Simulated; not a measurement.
# Mg₂H (doublet): PBE, BLYP, r2SCAN, B97M-V, PBE0, B3LYP, wB97M-V, B2PLYP over vertical spin and charge gaps, def2-QZVPP, part 2 of 3

Gaussian basis; def2-QZVPP, all electrons in the functionals, frozen cores in the correlation of double hybrids and RPA.

## Step 14: B97M-V, charge 0, doublet

Contents of in.yaml:

```yaml
crystal:
  periodic: [false, false, false]
  atoms:
    - {symbol: Mg, position_ang: [0.000000, 0.000000, 0.437459]}
    - {symbol: Mg, position_ang: [0.000000, 0.000000, -2.610772]}
    - {symbol: H, position_ang: [0.000000, 0.000000, 2.173313]}
basis:
  gaussian: {orbitals: "def2-QZVPP.json"}
magnetization: {spin_polarized: true, initial_magnetization: 1}
hamiltonian: {xc: {name: B97M-V}}
```

Launch:

```bash
dft run in.yaml --threads 1 --pin off --events-out ev --progress --plain --max-ram 2393MiB
```

What it wrote, shortened:

```text
Functional definition: B97M-V
  name "B97M-V"
  cite "Mardirossian & Head-Gordon, J. Chem. Phys. 142, 074111 (2015) doi:10.1063/1.4907719"
  cite "Becke, J. Chem. Phys. 107, 8554 (1997) doi:10.1063/1.475007"
  cite "Vydrov & Van Voorhis, J. Chem. Phys. 133, 244103 (2010) doi:10.1063/1.3521275"
  # Of w^i u^j: cxij and so on, Table III.
[...]
  gx(w, u) = cx00 + cx01*u + cx02*u^2 + (cx10 + cx11*u)*w
[...]
  gos(w, u) = cos00 + cos01*u + cos03*u^3 + cos10*w + cos32*w^3*u^2
[...]
      + integral(e_c_pw_mod_opposite_spin*gos(b97_w_opposite, b97_u_opposite)) + vv10(b, c)
810 factors; their error is unknown
[...]
mean field -10901.89318666 eV, -400.6371850410 hartree, gradient 2.8e-5 eV, S^2 0.754264; 3 other end points of the search recorded, 0 dependent functions left out
reference -10901.89325799 eV, -400.6371876626 hartree; 13, 12 occupied and 143, 144 virtual orbitals, 810 factors
Total energy: -10901.89325799 eV, -400.6371876626 hartree
```

It took 22 s on 1 thread of Arm Neoverse V2, shared host; peak memory 0.39 GiB.

From the report: ⟨S²⟩ of the determinant 0.754 (pure doublet: 0.75).

## Step 15: B97M-V, charge 0, quartet

Edit in.yaml of step 14 so:

```diff
@@ -8,3 +8,3 @@
   gaussian: {orbitals: "def2-QZVPP.json"}
-magnetization: {spin_polarized: true, initial_magnetization: 1}
+magnetization: {spin_polarized: true, initial_magnetization: 3}
 hamiltonian: {xc: {name: B97M-V}}
```

Launched as before.

What it wrote, shortened:

```text
Functional definition: B97M-V
  name "B97M-V"
  cite "Mardirossian & Head-Gordon, J. Chem. Phys. 142, 074111 (2015) doi:10.1063/1.4907719"
  cite "Becke, J. Chem. Phys. 107, 8554 (1997) doi:10.1063/1.475007"
  cite "Vydrov & Van Voorhis, J. Chem. Phys. 133, 244103 (2010) doi:10.1063/1.3521275"
  # Of w^i u^j: cxij and so on, Table III.
[...]
  gx(w, u) = cx00 + cx01*u + cx02*u^2 + (cx10 + cx11*u)*w
[...]
  gos(w, u) = cos00 + cos01*u + cos03*u^3 + cos10*w + cos32*w^3*u^2
[...]
      + integral(e_c_pw_mod_opposite_spin*gos(b97_w_opposite, b97_u_opposite)) + vv10(b, c)
810 factors; their error is unknown
[...]
mean field -10899.17872019 eV, -400.5374302382 hartree, gradient 3.1e-5 eV, S^2 3.751438; 2 other end points of the search recorded, 0 dependent functions left out
reference -10899.17879565 eV, -400.5374330113 hartree; 14, 11 occupied and 142, 145 virtual orbitals, 810 factors
Total energy: -10899.17879565 eV, -400.5374330113 hartree
```

Run time: 22 s. Hardware: 1 thread of Arm Neoverse V2, shared host; peak memory 0.43 GiB.

From the report: ⟨S²⟩ of the determinant 3.751 (pure quartet: 3.75).

From charge 0, doublet: +62.6 kcal/mol.

## Step 16: B97M-V, charge 1, singlet

Edit in.yaml of step 15 so:

```diff
@@ -8,3 +8,4 @@
   gaussian: {orbitals: "def2-QZVPP.json"}
-magnetization: {spin_polarized: true, initial_magnetization: 3}
+total_charge: 1
+magnetization: {spin_polarized: true, initial_magnetization: 0}
 hamiltonian: {xc: {name: B97M-V}}
```

Same command.

What it wrote, shortened:

```text
Functional definition: B97M-V
  name "B97M-V"
  cite "Mardirossian & Head-Gordon, J. Chem. Phys. 142, 074111 (2015) doi:10.1063/1.4907719"
  cite "Becke, J. Chem. Phys. 107, 8554 (1997) doi:10.1063/1.475007"
  cite "Vydrov & Van Voorhis, J. Chem. Phys. 133, 244103 (2010) doi:10.1063/1.3521275"
  # Of w^i u^j: cxij and so on, Table III.
[...]
  gx(w, u) = cx00 + cx01*u + cx02*u^2 + (cx10 + cx11*u)*w
[...]
  gos(w, u) = cos00 + cos01*u + cos03*u^3 + cos10*w + cos32*w^3*u^2
[...]
      + integral(e_c_pw_mod_opposite_spin*gos(b97_w_opposite, b97_u_opposite)) + vv10(b, c)
810 factors; their error is unknown
[...]
mean field -10896.10260167 eV, -400.4243849677 hartree, gradient 7.1e-5 eV, S^2 0.000000; 0 other end points of the search recorded, 0 dependent functions left out
reference -10896.10267042 eV, -400.4243874942 hartree; 12, 12 occupied and 144, 144 virtual orbitals, 810 factors
Total energy: -10896.10267042 eV, -400.4243874942 hartree
```

Run time: 9.5 s. Hardware: 1 thread of Arm Neoverse V2, shared host; peak memory 0.3 GiB.

From the report: ⟨S²⟩ of the determinant 0.000 (pure singlet: 0.00).

From charge 0, doublet: +133.5 kcal/mol.

## Step 17: B97M-V, charge 1, triplet

Edit in.yaml of step 16 so:

```diff
@@ -9,3 +9,3 @@
 total_charge: 1
-magnetization: {spin_polarized: true, initial_magnetization: 0}
+magnetization: {spin_polarized: true, initial_magnetization: 2}
 hamiltonian: {xc: {name: B97M-V}}
```

Launched as before.

What it wrote, shortened:

```text
Functional definition: B97M-V
  name "B97M-V"
  cite "Mardirossian & Head-Gordon, J. Chem. Phys. 142, 074111 (2015) doi:10.1063/1.4907719"
  cite "Becke, J. Chem. Phys. 107, 8554 (1997) doi:10.1063/1.475007"
  cite "Vydrov & Van Voorhis, J. Chem. Phys. 133, 244103 (2010) doi:10.1063/1.3521275"
  # Of w^i u^j: cxij and so on, Table III.
[...]
  gx(w, u) = cx00 + cx01*u + cx02*u^2 + (cx10 + cx11*u)*w
[...]
  gos(w, u) = cos00 + cos01*u + cos03*u^3 + cos10*w + cos32*w^3*u^2
[...]
      + integral(e_c_pw_mod_opposite_spin*gos(b97_w_opposite, b97_u_opposite)) + vv10(b, c)
810 factors; their error is unknown
[...]
mean field -10894.05667730 eV, -400.3491986338 hartree, gradient 6.1e-5 eV, S^2 2.002896; 1 other end points of the search recorded, 0 dependent functions left out
reference -10894.05675696 eV, -400.3492015612 hartree; 13, 11 occupied and 143, 145 virtual orbitals, 810 factors
Total energy: -10894.05675696 eV, -400.3492015612 hartree
```

Run time: 18 s. Hardware: 1 thread of Arm Neoverse V2, shared host; peak memory 0.41 GiB.

From the report: ⟨S²⟩ of the determinant 2.003 (pure triplet: 2.00).

From charge 0, doublet: +180.7 kcal/mol.

## Step 18: PBE0, charge 0, doublet

Edit in.yaml of step 17 so:

```diff
@@ -8,4 +8,4 @@
   gaussian: {orbitals: "def2-QZVPP.json"}
-total_charge: 1
-magnetization: {spin_polarized: true, initial_magnetization: 2}
-hamiltonian: {xc: {name: B97M-V}}
+magnetization: {spin_polarized: true, initial_magnetization: 1}
+hamiltonian: {xc: {name: PBE0}}
+output: {orbitals: {seedname: orbitals}}
```

Same command.

What it wrote, shortened:

```text
Functional definition: PBE0
  name "PBE0"
  cite "Adamo & Barone, J. Chem. Phys. 110, 6158 (1999) doi:10.1063/1.478522"
  cite "Perdew, Burke & Ernzerhof, Phys. Rev. Lett. 77, 3865 (1996) doi:10.1103/PhysRevLett.77.3865"
  parent pbe
[...]
810 factors; their error is unknown
[...]
mean field -10898.40386565 eV, -400.5089548591 hartree, gradient 3.3e-5 eV, S^2 0.763459; 1 other end points of the search recorded, 0 dependent functions left out
reference -10898.40390298 eV, -400.5089562310 hartree; 13, 12 occupied and 143, 144 virtual orbitals, 810 factors
Total energy: -10898.40390298 eV, -400.5089562310 hartree
```

Run time: 4.2 s. Hardware: 1 thread of Arm Neoverse V2, shared host; peak memory 0.28 GiB.

From the report: ⟨S²⟩ of the determinant 0.763 (pure doublet: 0.75).

## Step 19: PBE0, charge 0, quartet

Edit in.yaml of step 18 so:

```diff
@@ -8,3 +8,3 @@
   gaussian: {orbitals: "def2-QZVPP.json"}
-magnetization: {spin_polarized: true, initial_magnetization: 1}
+magnetization: {spin_polarized: true, initial_magnetization: 3}
 hamiltonian: {xc: {name: PBE0}}
```

Launched as before.

What it wrote, shortened:

```text
Functional definition: PBE0
  name "PBE0"
  cite "Adamo & Barone, J. Chem. Phys. 110, 6158 (1999) doi:10.1063/1.478522"
  cite "Perdew, Burke & Ernzerhof, Phys. Rev. Lett. 77, 3865 (1996) doi:10.1103/PhysRevLett.77.3865"
  parent pbe
[...]
810 factors; their error is unknown
[...]
mean field -10895.90154199 eV, -400.4169961609 hartree, gradient 1.3e-5 eV, S^2 3.754280; 3 other end points of the search recorded, 0 dependent functions left out
reference -10895.90158305 eV, -400.4169976698 hartree; 14, 11 occupied and 142, 145 virtual orbitals, 810 factors
Total energy: -10895.90158305 eV, -400.4169976698 hartree
```

Wall time 6 s (1 thread of Arm Neoverse V2, shared host); peak memory 0.28 GiB.

From the report: ⟨S²⟩ of the determinant 3.754 (pure quartet: 3.75).

From charge 0, doublet: +57.7 kcal/mol.

## Step 20: PBE0, charge 1, singlet

Edit in.yaml of step 19 so:

```diff
@@ -8,3 +8,4 @@
   gaussian: {orbitals: "def2-QZVPP.json"}
-magnetization: {spin_polarized: true, initial_magnetization: 3}
+total_charge: 1
+magnetization: {spin_polarized: true, initial_magnetization: 0}
 hamiltonian: {xc: {name: PBE0}}
```

Same command.

What it wrote, shortened:

```text
Functional definition: PBE0
  name "PBE0"
  cite "Adamo & Barone, J. Chem. Phys. 110, 6158 (1999) doi:10.1063/1.478522"
  cite "Perdew, Burke & Ernzerhof, Phys. Rev. Lett. 77, 3865 (1996) doi:10.1103/PhysRevLett.77.3865"
  parent pbe
[...]
810 factors; their error is unknown
[...]
mean field -10892.54148341 eV, -400.2935162855 hartree, gradient 6.3e-6 eV, S^2 0.000000; 1 other end points of the search recorded, 0 dependent functions left out
reference -10892.54151726 eV, -400.2935175295 hartree; 12, 12 occupied and 144, 144 virtual orbitals, 810 factors
Total energy: -10892.54151726 eV, -400.2935175295 hartree
```

Run time: 3.9 s. Hardware: 1 thread of Arm Neoverse V2, shared host; peak memory 0.28 GiB.

From the report: ⟨S²⟩ of the determinant 0.000 (pure singlet: 0.00).

From charge 0, doublet: +135.2 kcal/mol.

## Step 21: PBE0, charge 1, triplet

Edit in.yaml of step 20 so:

```diff
@@ -9,3 +9,3 @@
 total_charge: 1
-magnetization: {spin_polarized: true, initial_magnetization: 0}
+magnetization: {spin_polarized: true, initial_magnetization: 2}
 hamiltonian: {xc: {name: PBE0}}
```

Launched as before.

What it wrote, shortened:

```text
Functional definition: PBE0
  name "PBE0"
  cite "Adamo & Barone, J. Chem. Phys. 110, 6158 (1999) doi:10.1063/1.478522"
  cite "Perdew, Burke & Ernzerhof, Phys. Rev. Lett. 77, 3865 (1996) doi:10.1103/PhysRevLett.77.3865"
  parent pbe
[...]
810 factors; their error is unknown
[...]
mean field -10890.64911520 eV, -400.2239730365 hartree, gradient 1.9e-5 eV, S^2 2.012957; 2 other end points of the search recorded, 0 dependent functions left out
reference -10890.64915313 eV, -400.2239744304 hartree; 13, 11 occupied and 143, 145 virtual orbitals, 810 factors
Total energy: -10890.64915313 eV, -400.2239744304 hartree
```

It took 4.2 s on 1 thread of Arm Neoverse V2, shared host; peak memory 0.28 GiB.

From the report: ⟨S²⟩ of the determinant 2.013 (pure triplet: 2.00).

From charge 0, doublet: +178.8 kcal/mol.

## Step 22: B3LYP, charge 0, doublet

Contents of in.yaml:

```yaml
crystal:
  periodic: [false, false, false]
  atoms:
    - {symbol: Mg, position_ang: [0.000000, 0.000000, 0.437459]}
    - {symbol: Mg, position_ang: [0.000000, 0.000000, -2.610772]}
    - {symbol: H, position_ang: [0.000000, 0.000000, 2.173313]}
basis:
  gaussian: {orbitals: "def2-QZVPP.json"}
magnetization: {spin_polarized: true, initial_magnetization: 1}
hamiltonian: {xc: {name: B3LYP}}
```

The command is unchanged.

What it wrote, shortened:

```text
Functional definition: B3LYP
  name "B3LYP"
  cite "Stephens, Devlin, Chabalowski & Frisch, J. Phys. Chem. 98, 11623 (1994) doi:10.1021/j100096a001"
  cite "Becke, Phys. Rev. A 38, 3098 (1988) doi:10.1103/PhysRevA.38.3098"
  cite "Lee, Yang & Parr, Phys. Rev. B 37, 785 (1988) doi:10.1103/PhysRevB.37.785"
  cite "Vosko, Wilk & Nusair, Can. J. Phys. 58, 1200 (1980) doi:10.1139/p80-159"
[...]
810 factors; their error is unknown
[...]
mean field -10905.43838243 eV, -400.7674685826 hartree, gradient 7.8e-5 eV, S^2 0.759841; 2 other end points of the search recorded, 0 dependent functions left out
reference -10905.43860887 eV, -400.7674769040 hartree; 13, 12 occupied and 143, 144 virtual orbitals, 810 factors
Total energy: -10905.43860887 eV, -400.7674769040 hartree
```

It took 4.5 s on 1 thread of Arm Neoverse V2, shared host; peak memory 0.28 GiB.

From the report: ⟨S²⟩ of the determinant 0.760 (pure doublet: 0.75).

## Step 23: B3LYP, charge 0, quartet

Edit in.yaml of step 22 so:

```diff
@@ -8,3 +8,3 @@
   gaussian: {orbitals: "def2-QZVPP.json"}
-magnetization: {spin_polarized: true, initial_magnetization: 1}
+magnetization: {spin_polarized: true, initial_magnetization: 3}
 hamiltonian: {xc: {name: B3LYP}}
```

Launched as before.

What it wrote, shortened:

```text
Functional definition: B3LYP
  name "B3LYP"
  cite "Stephens, Devlin, Chabalowski & Frisch, J. Phys. Chem. 98, 11623 (1994) doi:10.1021/j100096a001"
  cite "Becke, Phys. Rev. A 38, 3098 (1988) doi:10.1103/PhysRevA.38.3098"
  cite "Lee, Yang & Parr, Phys. Rev. B 37, 785 (1988) doi:10.1103/PhysRevB.37.785"
  cite "Vosko, Wilk & Nusair, Can. J. Phys. 58, 1200 (1980) doi:10.1139/p80-159"
[...]
810 factors; their error is unknown
[...]
mean field -10902.68828349 eV, -400.6664043108 hartree, gradient 2.4e-5 eV, S^2 3.755341; 1 other end points of the search recorded, 0 dependent functions left out
reference -10902.68851172 eV, -400.6664126981 hartree; 14, 11 occupied and 142, 145 virtual orbitals, 810 factors
Total energy: -10902.68851172 eV, -400.6664126981 hartree
```

It took 6 s on 1 thread of Arm Neoverse V2, shared host; peak memory 0.28 GiB.

From the report: ⟨S²⟩ of the determinant 3.755 (pure quartet: 3.75).

From charge 0, doublet: +63.4 kcal/mol.

## Step 24: B3LYP, charge 1, singlet

Edit in.yaml of step 23 so:

```diff
@@ -8,3 +8,4 @@
   gaussian: {orbitals: "def2-QZVPP.json"}
-magnetization: {spin_polarized: true, initial_magnetization: 3}
+total_charge: 1
+magnetization: {spin_polarized: true, initial_magnetization: 0}
 hamiltonian: {xc: {name: B3LYP}}
```

Same command.

What it wrote, shortened:

```text
Functional definition: B3LYP
  name "B3LYP"
  cite "Stephens, Devlin, Chabalowski & Frisch, J. Phys. Chem. 98, 11623 (1994) doi:10.1021/j100096a001"
  cite "Becke, Phys. Rev. A 38, 3098 (1988) doi:10.1103/PhysRevA.38.3098"
  cite "Lee, Yang & Parr, Phys. Rev. B 37, 785 (1988) doi:10.1103/PhysRevB.37.785"
  cite "Vosko, Wilk & Nusair, Can. J. Phys. 58, 1200 (1980) doi:10.1139/p80-159"
[...]
810 factors; their error is unknown
[...]
mean field -10899.59795634 eV, -400.5528368826 hartree, gradient 4.0e-5 eV, S^2 0.000000; 1 other end points of the search recorded, 0 dependent functions left out
reference -10899.59819436 eV, -400.5528456298 hartree; 12, 12 occupied and 144, 144 virtual orbitals, 810 factors
Total energy: -10899.59819436 eV, -400.5528456298 hartree
```

Run time: 6.5 s. Hardware: 1 thread of Arm Neoverse V2, shared host; peak memory 0.3 GiB.

From the report: ⟨S²⟩ of the determinant 0.000 (pure singlet: 0.00).

From charge 0, doublet: +134.7 kcal/mol.

(Continued in part 3 of 3.)
